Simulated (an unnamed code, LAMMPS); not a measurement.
Ladder of methods for the cohesive energy of bcc Cs

Reference value: 0.81 eV/atom (measured, static lattice: zero-point vibration energy added; as tabulated in Mejia-Rodriguez and Trickey (2018), arXiv:1807.09216).

| level (code) | value (eV/atom) | cell (Å³/atom) | error (eV/atom) |
|---|---|---|---|
| Lennard-Jones uff-vdw (LAMMPS) | 0.02 | 61.47 | -0.79 |
| LDA (unnamed code) | 0.87 | 95.85 | +0.06 |
| PBE (unnamed code) | 0.71 | 116.96 | -0.10 |
| rVV10 (unnamed code) | 0.86 | 100.19 | +0.05 |
| PBE0 (unnamed code) | 0.66 | 123.26 | -0.15 |

Leaving aside Lennard-Jones uff-vdw, which can be fitted to such values or carry a doubt: Nearest, and too close to rank with a margin of 0.03 eV/atom (twice that across the reference) picked here for doubts on the reference and the settings: rVV10 (+0.05 eV/atom), LDA (+0.06 eV/atom), PBE (-0.10 eV/atom). Farthest off: PBE0 (-0.15 eV/atom). Within 0.3 eV/atom: LDA, PBE, rVV10, PBE0. Of the first-principles levels, DFT without exact exchange (LDA, PBE, rVV10) would do here.

Density-functional levels without +SOC have no spin–orbit coupling, which shifts binding energies of heavy elements. Lennard-Jones uff-vdw: this is a force field's van der Waals term alone, without bonds or charges. Lennard-Jones uff-vdw: pair potentials favour close packing, so symmetry can be all that holds this lattice. Each level is taken at its own relaxed cell. Cutoffs and k meshes differ between the levels. The unnamed code's density-functional and Hartree–Fock values are scalar-relativistic unless marked +SOC, with PAW data made under PBE.

Differences are worked out from the printed values.

The unnamed code is a program for electronic structure.
